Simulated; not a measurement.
# BeNaH (singlet): B3LYP, r2SCAN0, CAM-B3LYP over a scan of the distance Be1–H3, cc-pVTZ, part 2 of 3

Gaussian basis; cc-pVTZ, all electrons in the functionals. The steps go on from the part before.

### Step 13. r2SCAN0, 1.084 Å

The input, in.yaml:

```yaml
crystal:
  periodic: [false, false, false]
  atoms:
    - {symbol: Be, position_ang: [0.000000, 0.000000, 0.531133]}
    - {symbol: Na, position_ang: [0.000000, 0.000000, -2.146267]}
    - {symbol: H, position_ang: [0.000000, 0.000000, 1.615133]}
basis:
  gaussian: {orbitals: cc-pVTZ}
magnetization: {spin_polarized: true, initial_magnetization: 0}
hamiltonian: {xc: {name: r2SCAN0}}
```

Run with:

```
$ dft run in.yaml --threads 1 --pin off --events-out ev --progress --plain --max-ram 2393MiB
```

What it wrote, shortened:

```text
Functional definition: r2SCAN0
  name "r2SCAN0"
  cite "Bursch, Neugebauer, Ehlert & Grimme, J. Chem. Phys. 156, 134105 (2022) doi:10.1063/5.0086040"
  cite "Furness, Kaplan, Ning, Perdew & Sun, J. Phys. Chem. Lett. 11, 8208 (2020) doi:10.1021/acs.jpclett.0c02405"
  cite "Furness, Kaplan, Ning, Perdew & Sun, J. Phys. Chem. Lett. 11, 9248 (2020) doi:10.1021/acs.jpclett.0c03077"
  parent r2scan
[...]
489 factors; their error is unknown
[...]
mean field -4830.17551531 eV, -177.5056761772 hartree, gradient 9.9e-6 eV, S^2 0.000000; 2 other end points of the search recorded, 0 dependent functions left out
reference -4830.17553986 eV, -177.5056770794 hartree; 8, 8 occupied and 70, 70 virtual orbitals, 489 factors
Total energy: -4830.17553986 eV, -177.5056770794 hartree
```

Run time: 7 s. Hardware: 1 thread of Intel Xeon at 2.60GHz, shared host.

From the report: ⟨S²⟩ of the determinant 0.000 (pure singlet: 0.00).

### Step 14. r2SCAN0, 1.216 Å

The input, in.yaml:

```yaml
crystal:
  periodic: [false, false, false]
  atoms:
    - {symbol: Be, position_ang: [0.000000, 0.000000, 0.487133]}
    - {symbol: Na, position_ang: [0.000000, 0.000000, -2.190267]}
    - {symbol: H, position_ang: [0.000000, 0.000000, 1.703133]}
basis:
  gaussian: {orbitals: cc-pVTZ}
hamiltonian: {xc: {name: r2SCAN0}}
```

Launched as before.

What it wrote, shortened:

```text
Functional definition: r2SCAN0
  name "r2SCAN0"
  cite "Bursch, Neugebauer, Ehlert & Grimme, J. Chem. Phys. 156, 134105 (2022) doi:10.1063/5.0086040"
  cite "Furness, Kaplan, Ning, Perdew & Sun, J. Phys. Chem. Lett. 11, 8208 (2020) doi:10.1021/acs.jpclett.0c02405"
  cite "Furness, Kaplan, Ning, Perdew & Sun, J. Phys. Chem. Lett. 11, 9248 (2020) doi:10.1021/acs.jpclett.0c03077"
  parent r2scan
[...]
489 factors; their error is unknown
[...]
mean field -4830.77709993 eV, -177.5277840043 hartree, gradient 2.6e-5 eV, S^2 0.000000; 0 other end points of the search recorded, 0 dependent functions left out
reference -4830.77711368 eV, -177.5277845092 hartree; 8, 8 occupied and 70, 70 virtual orbitals, 489 factors
Total energy: -4830.77711368 eV, -177.5277845092 hartree
```

Run time: 1.8 s. Hardware: 1 thread of Intel Xeon at 2.60GHz, shared host.

### Step 15. r2SCAN0, 1.369 Å

The input, in.yaml:

```yaml
crystal:
  periodic: [false, false, false]
  atoms:
    - {symbol: Be, position_ang: [0.000000, 0.000000, 0.436100]}
    - {symbol: Na, position_ang: [0.000000, 0.000000, -2.241300]}
    - {symbol: H, position_ang: [0.000000, 0.000000, 1.805200]}
basis:
  gaussian: {orbitals: cc-pVTZ}
hamiltonian: {xc: {name: r2SCAN0}}
```

Same command.

What it wrote, shortened:

```text
Functional definition: r2SCAN0
  name "r2SCAN0"
  cite "Bursch, Neugebauer, Ehlert & Grimme, J. Chem. Phys. 156, 134105 (2022) doi:10.1063/5.0086040"
  cite "Furness, Kaplan, Ning, Perdew & Sun, J. Phys. Chem. Lett. 11, 8208 (2020) doi:10.1021/acs.jpclett.0c02405"
  cite "Furness, Kaplan, Ning, Perdew & Sun, J. Phys. Chem. Lett. 11, 9248 (2020) doi:10.1021/acs.jpclett.0c03077"
  parent r2scan
[...]
489 factors; their error is unknown
[...]
mean field -4830.94622966 eV, -177.5339994069 hartree, gradient 2.4e-5 eV, S^2 0.000000; 0 other end points of the search recorded, 0 dependent functions left out
reference -4830.94624371 eV, -177.5339999234 hartree; 8, 8 occupied and 70, 70 virtual orbitals, 489 factors
Total energy: -4830.94624371 eV, -177.5339999234 hartree
```

Run time: 1.6 s. Hardware: 1 thread of Intel Xeon at 2.60GHz, shared host.

### Step 16. r2SCAN0, 1.475 Å

The input, in.yaml:

```yaml
crystal:
  periodic: [false, false, false]
  atoms:
    - {symbol: Be, position_ang: [0.000000, 0.000000, -0.400800]}
    - {symbol: Na, position_ang: [0.000000, 0.000000, 2.276600]}
    - {symbol: H, position_ang: [0.000000, 0.000000, -1.875800]}
basis:
  gaussian: {orbitals: cc-pVTZ}
hamiltonian: {xc: {name: r2SCAN0}}
```

Same command.

What it wrote, shortened:

```text
Functional definition: r2SCAN0
  name "r2SCAN0"
  cite "Bursch, Neugebauer, Ehlert & Grimme, J. Chem. Phys. 156, 134105 (2022) doi:10.1063/5.0086040"
  cite "Furness, Kaplan, Ning, Perdew & Sun, J. Phys. Chem. Lett. 11, 8208 (2020) doi:10.1021/acs.jpclett.0c02405"
  cite "Furness, Kaplan, Ning, Perdew & Sun, J. Phys. Chem. Lett. 11, 9248 (2020) doi:10.1021/acs.jpclett.0c03077"
  parent r2scan
[...]
489 factors; their error is unknown
[...]
mean field -4830.87304390 eV, -177.5313098799 hartree, gradient 1.8e-5 eV, S^2 0.000000; 0 other end points of the search recorded, 0 dependent functions left out
reference -4830.87305824 eV, -177.5313104069 hartree; 8, 8 occupied and 70, 70 virtual orbitals, 489 factors
Total energy: -4830.87305824 eV, -177.5313104069 hartree
```

Run time: 1.7 s. Hardware: 1 thread of Intel Xeon at 2.60GHz, shared host.

From 1.369 Å: +1.7 kcal/mol.

### Step 17. r2SCAN0, 1.680 Å

The input, in.yaml:

```yaml
crystal:
  periodic: [false, false, false]
  atoms:
    - {symbol: Be, position_ang: [0.000000, 0.000000, 0.332467]}
    - {symbol: Na, position_ang: [0.000000, 0.000000, -2.344933]}
    - {symbol: H, position_ang: [0.000000, 0.000000, 2.012467]}
basis:
  gaussian: {orbitals: cc-pVTZ}
hamiltonian: {xc: {name: r2SCAN0}}
```

Launched as before.

What it wrote, shortened:

```text
Functional definition: r2SCAN0
  name "r2SCAN0"
  cite "Bursch, Neugebauer, Ehlert & Grimme, J. Chem. Phys. 156, 134105 (2022) doi:10.1063/5.0086040"
  cite "Furness, Kaplan, Ning, Perdew & Sun, J. Phys. Chem. Lett. 11, 8208 (2020) doi:10.1021/acs.jpclett.0c02405"
  cite "Furness, Kaplan, Ning, Perdew & Sun, J. Phys. Chem. Lett. 11, 9248 (2020) doi:10.1021/acs.jpclett.0c03077"
  parent r2scan
[...]
489 factors; their error is unknown
[...]
mean field -4830.50906184 eV, -177.5179337860 hartree, gradient 5.0e-5 eV, S^2 0.000000; 0 other end points of the search recorded, 0 dependent functions left out
reference -4830.50907685 eV, -177.5179343375 hartree; 8, 8 occupied and 70, 70 virtual orbitals, 489 factors
Total energy: -4830.50907685 eV, -177.5179343375 hartree
```

Run time: 1.7 s. Hardware: 1 thread of Intel Xeon at 2.60GHz, shared host.

From 1.369 Å: +10.1 kcal/mol.

### Step 18. r2SCAN0, 1.862 Å

The input, in.yaml:

```yaml
crystal:
  periodic: [false, false, false]
  atoms:
    - {symbol: Be, position_ang: [0.000000, 0.000000, 0.271800]}
    - {symbol: Na, position_ang: [0.000000, 0.000000, -2.405600]}
    - {symbol: H, position_ang: [0.000000, 0.000000, 2.133800]}
basis:
  gaussian: {orbitals: cc-pVTZ}
hamiltonian: {xc: {name: r2SCAN0}}
```

The command is unchanged.

What it wrote, shortened:

```text
Functional definition: r2SCAN0
  name "r2SCAN0"
  cite "Bursch, Neugebauer, Ehlert & Grimme, J. Chem. Phys. 156, 134105 (2022) doi:10.1063/5.0086040"
  cite "Furness, Kaplan, Ning, Perdew & Sun, J. Phys. Chem. Lett. 11, 8208 (2020) doi:10.1021/acs.jpclett.0c02405"
  cite "Furness, Kaplan, Ning, Perdew & Sun, J. Phys. Chem. Lett. 11, 9248 (2020) doi:10.1021/acs.jpclett.0c03077"
  parent r2scan
[...]
489 factors; their error is unknown
[...]
mean field -4830.08030652 eV, -177.5021773187 hartree, gradient 2.4e-5 eV, S^2 0.000000; 0 other end points of the search recorded, 0 dependent functions left out
reference -4830.08032223 eV, -177.5021778960 hartree; 8, 8 occupied and 70, 70 virtual orbitals, 489 factors
Total energy: -4830.08032223 eV, -177.5021778960 hartree
```

Wall time 1.6 s (1 thread of Intel Xeon at 2.60GHz, shared host).

From 1.369 Å: +20.0 kcal/mol.

### Step 19. r2SCAN0, 2.159 Å

The input, in.yaml:

```yaml
crystal:
  periodic: [false, false, false]
  atoms:
    - {symbol: Be, position_ang: [0.000000, 0.000000, 0.172800]}
    - {symbol: Na, position_ang: [0.000000, 0.000000, -2.504600]}
    - {symbol: H, position_ang: [0.000000, 0.000000, 2.331800]}
basis:
  gaussian: {orbitals: cc-pVTZ}
hamiltonian: {xc: {name: r2SCAN0}}
```

The command is unchanged.

What it wrote, shortened:

```text
Functional definition: r2SCAN0
  name "r2SCAN0"
  cite "Bursch, Neugebauer, Ehlert & Grimme, J. Chem. Phys. 156, 134105 (2022) doi:10.1063/5.0086040"
  cite "Furness, Kaplan, Ning, Perdew & Sun, J. Phys. Chem. Lett. 11, 8208 (2020) doi:10.1021/acs.jpclett.0c02405"
  cite "Furness, Kaplan, Ning, Perdew & Sun, J. Phys. Chem. Lett. 11, 9248 (2020) doi:10.1021/acs.jpclett.0c03077"
  parent r2scan
[...]
489 factors; their error is unknown
[...]
mean field -4829.35718948 eV, -177.4756032575 hartree, gradient 5.7e-6 eV, S^2 0.000000; 0 other end points of the search recorded, 0 dependent functions left out
reference -4829.35720638 eV, -177.4756038787 hartree; 8, 8 occupied and 70, 70 virtual orbitals, 489 factors
Total energy: -4829.35720638 eV, -177.4756038787 hartree
```

It took 1.6 s on 1 thread of Intel Xeon at 2.60GHz, shared host.

From 1.369 Å: +36.6 kcal/mol.

### Step 20. r2SCAN0, 2.572 Å

The input, in.yaml:

```yaml
crystal:
  periodic: [false, false, false]
  atoms:
    - {symbol: Be, position_ang: [0.000000, 0.000000, 0.035133]}
    - {symbol: Na, position_ang: [0.000000, 0.000000, -2.642267]}
    - {symbol: H, position_ang: [0.000000, 0.000000, 2.607133]}
basis:
  gaussian: {orbitals: cc-pVTZ}
magnetization: {spin_polarized: true, initial_magnetization: 0}
hamiltonian: {xc: {name: r2SCAN0}}
```

Same command.

What it wrote, shortened:

```text
Functional definition: r2SCAN0
  name "r2SCAN0"
  cite "Bursch, Neugebauer, Ehlert & Grimme, J. Chem. Phys. 156, 134105 (2022) doi:10.1063/5.0086040"
  cite "Furness, Kaplan, Ning, Perdew & Sun, J. Phys. Chem. Lett. 11, 8208 (2020) doi:10.1021/acs.jpclett.0c02405"
  cite "Furness, Kaplan, Ning, Perdew & Sun, J. Phys. Chem. Lett. 11, 9248 (2020) doi:10.1021/acs.jpclett.0c03077"
  parent r2scan
[...]
489 factors; their error is unknown
[...]
mean field -4828.50671334 eV, -177.4443488358 hartree, gradient 1.9e-5 eV, S^2 0.286270; 5 other end points of the search recorded, 0 dependent functions left out
reference -4828.50674178 eV, -177.4443498809 hartree; 8, 8 occupied and 70, 70 virtual orbitals, 489 factors
Total energy: -4828.50674178 eV, -177.4443498809 hartree
```

It took 8.5 s on 1 thread of Intel Xeon at 2.60GHz, shared host.

From the report: ⟨S²⟩ of the determinant 0.286 (pure singlet: 0.00).

From 1.369 Å: +56.3 kcal/mol.

### Step 21. r2SCAN0, 2.997 Å

The input, in.yaml:

```yaml
crystal:
  periodic: [false, false, false]
  atoms:
    - {symbol: Be, position_ang: [0.000000, 0.000000, 0.106533]}
    - {symbol: Na, position_ang: [0.000000, 0.000000, 2.783933]}
    - {symbol: H, position_ang: [0.000000, 0.000000, -2.890467]}
basis:
  gaussian: {orbitals: cc-pVTZ}
magnetization: {spin_polarized: true, initial_magnetization: 0}
hamiltonian: {xc: {name: r2SCAN0}}
```

Same command.

What it wrote, shortened:

```text
Functional definition: r2SCAN0
  name "r2SCAN0"
  cite "Bursch, Neugebauer, Ehlert & Grimme, J. Chem. Phys. 156, 134105 (2022) doi:10.1063/5.0086040"
  cite "Furness, Kaplan, Ning, Perdew & Sun, J. Phys. Chem. Lett. 11, 8208 (2020) doi:10.1021/acs.jpclett.0c02405"
  cite "Furness, Kaplan, Ning, Perdew & Sun, J. Phys. Chem. Lett. 11, 9248 (2020) doi:10.1021/acs.jpclett.0c03077"
  parent r2scan
[...]
489 factors; their error is unknown
[...]
mean field -4828.05342798 eV, -177.4276909061 hartree, gradient 3.7e-5 eV, S^2 0.661207; 4 other end points of the search recorded, 0 dependent functions left out
reference -4828.05345458 eV, -177.4276918838 hartree; 8, 8 occupied and 70, 70 virtual orbitals, 489 factors
Total energy: -4828.05345458 eV, -177.4276918838 hartree
```

It took 10 s on 1 thread of Intel Xeon at 2.60GHz, shared host.

From the report: ⟨S²⟩ of the determinant 0.661 (pure singlet: 0.00). The determinant of r2SCAN0 (⟨S²⟩ 0.66) is far from a pure spin state, so its energy mixes those of several spin states; that is harmless only where they are near-degenerate.

From 1.369 Å: +66.7 kcal/mol.

### Step 22. r2SCAN0, 3.628 Å

The input, in.yaml:

```yaml
crystal:
  periodic: [false, false, false]
  atoms:
    - {symbol: Be, position_ang: [0.000000, 0.000000, -0.316867]}
    - {symbol: Na, position_ang: [0.000000, 0.000000, -2.994267]}
    - {symbol: H, position_ang: [0.000000, 0.000000, 3.311133]}
basis:
  gaussian: {orbitals: cc-pVTZ}
magnetization: {spin_polarized: true, initial_magnetization: 0}
hamiltonian: {xc: {name: r2SCAN0}}
```

Launched as before.

What it wrote, shortened:

```text
Functional definition: r2SCAN0
  name "r2SCAN0"
  cite "Bursch, Neugebauer, Ehlert & Grimme, J. Chem. Phys. 156, 134105 (2022) doi:10.1063/5.0086040"
  cite "Furness, Kaplan, Ning, Perdew & Sun, J. Phys. Chem. Lett. 11, 8208 (2020) doi:10.1021/acs.jpclett.0c02405"
  cite "Furness, Kaplan, Ning, Perdew & Sun, J. Phys. Chem. Lett. 11, 9248 (2020) doi:10.1021/acs.jpclett.0c03077"
  parent r2scan
[...]
489 factors; their error is unknown
[...]
mean field -4827.73259934 eV, -177.4159006710 hartree, gradient 3.4e-5 eV, S^2 0.860455; 4 other end points of the search recorded, 0 dependent functions left out
reference -4827.73262553 eV, -177.4159016335 hartree; 8, 8 occupied and 70, 70 virtual orbitals, 489 factors
Total energy: -4827.73262553 eV, -177.4159016335 hartree
```

Wall time 10 s (1 thread of Intel Xeon at 2.60GHz, shared host).

From the report: ⟨S²⟩ of the determinant 0.860 (pure singlet: 0.00). The determinant of r2SCAN0 (⟨S²⟩ 0.86) is far from a pure spin state, so its energy mixes those of several spin states; that is harmless only where they are near-degenerate.

From 1.369 Å: +74.1 kcal/mol.

### Step 23. r2SCAN0, 4.566 Å

The input, in.yaml:

```yaml
crystal:
  periodic: [false, false, false]
  atoms:
    - {symbol: Be, position_ang: [0.000000, 0.000000, -0.629533]}
    - {symbol: Na, position_ang: [0.000000, 0.000000, -3.306933]}
    - {symbol: H, position_ang: [0.000000, 0.000000, 3.936467]}
basis:
  gaussian: {orbitals: cc-pVTZ}
magnetization: {spin_polarized: true, initial_magnetization: 0}
hamiltonian: {xc: {name: r2SCAN0}}
```

Same command.

What it wrote, shortened:

```text
Functional definition: r2SCAN0
  name "r2SCAN0"
  cite "Bursch, Neugebauer, Ehlert & Grimme, J. Chem. Phys. 156, 134105 (2022) doi:10.1063/5.0086040"
  cite "Furness, Kaplan, Ning, Perdew & Sun, J. Phys. Chem. Lett. 11, 8208 (2020) doi:10.1021/acs.jpclett.0c02405"
  cite "Furness, Kaplan, Ning, Perdew & Sun, J. Phys. Chem. Lett. 11, 9248 (2020) doi:10.1021/acs.jpclett.0c03077"
  parent r2scan
[...]
489 factors; their error is unknown
[...]
mean field -4827.55664302 eV, -177.4094343956 hartree, gradient 3.1e-5 eV, S^2 0.976006; 5 other end points of the search recorded, 0 dependent functions left out
reference -4827.55666992 eV, -177.4094353843 hartree; 8, 8 occupied and 70, 70 virtual orbitals, 489 factors
Total energy: -4827.55666992 eV, -177.4094353843 hartree
```

Wall time 11 s (1 thread of Intel Xeon at 2.60GHz, shared host).

From the report: ⟨S²⟩ of the determinant 0.976 (pure singlet: 0.00). The determinant of r2SCAN0 (⟨S²⟩ 0.98) is far from a pure spin state, so its energy mixes those of several spin states; that is harmless only where they are near-degenerate.

From 1.369 Å: +78.2 kcal/mol.

### Step 24. CAM-B3LYP, 1.084 Å

The input, in.yaml:

```yaml
crystal:
  periodic: [false, false, false]
  atoms:
    - {symbol: Be, position_ang: [0.000000, 0.000000, 0.531133]}
    - {symbol: Na, position_ang: [0.000000, 0.000000, -2.146267]}
    - {symbol: H, position_ang: [0.000000, 0.000000, 1.615133]}
basis:
  gaussian: {orbitals: cc-pVTZ}
magnetization: {spin_polarized: true, initial_magnetization: 0}
hamiltonian: {xc: {name: CAM-B3LYP}}
```

Same command.

What it wrote, shortened:

```text
Functional definition: CAM-B3LYP
  name "CAM-B3LYP"
  cite "Yanai, Tew & Handy, Chem. Phys. Lett. 393, 51 (2004) doi:10.1016/j.cplett.2004.06.011"
  cite "Iikura, Tsuneda, Yanai & Hirao, J. Chem. Phys. 115, 3540 (2001) doi:10.1063/1.1383587"
  cite "Becke, Phys. Rev. A 38, 3098 (1988) doi:10.1103/PhysRevA.38.3098"
  cite "Lee, Yang & Parr, Phys. Rev. B 37, 785 (1988) doi:10.1103/PhysRevB.37.785"
[...]
  # Exact exchange under (alpha + beta erf(omega r))/r, Becke's under what is left of 1/r.
[...]
486 factors; their error is unknown
187 factors; integrals over basis functions are off by at most 8.4e-5 eV
[...]
mean field -4831.04171412 eV, -177.5375083961 hartree, gradient 2.2e-5 eV, S^2 0.000000; 2 other end points of the search recorded, 0 dependent functions left out
reference -4831.04182469 eV, -177.5375124595 hartree; 8, 8 occupied and 70, 70 virtual orbitals, 486 factors
Total energy: -4831.04182469 eV, -177.5375124595 hartree
```

It took 3.1 s on 1 thread of Intel Xeon at 2.60GHz, shared host.

From the report: ⟨S²⟩ of the determinant 0.000 (pure singlet: 0.00).

(Part 2 of 3 ends here.)
